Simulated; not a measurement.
Problem. BeSe (zinc blende, space group No. 216) is relaxed with PBEsol in a plane-wave PAW code. What lattice parameters of the conventional cell result?

Solution. a = 5.129 Å.

Problem. Is it a metal or does it have a gap at this level?

Solution. A gap of 2.47 eV, indirect.

Measured, for comparison: gap (eV) 4.00 [temperature not stated; as given in arXiv:1807.05623] against 2.47; a (Å) 5.139 [temperature not stated; as given in Fabio Bernardini, Maria Peressi, Vincenzo Fiorentini, Physical review. B, Condensed matter (2000), arXiv:cond-mat/0007180] against 5.129. The calculation is for a static lattice.

Space group F-43m (zinc blende). Symmetry was held in the PBEsol relaxation. Scalar-relativistic: spin–orbit coupling is off unless named, which matters more the heavier the elements.

Potentials: the later of the program's two PAW sets.
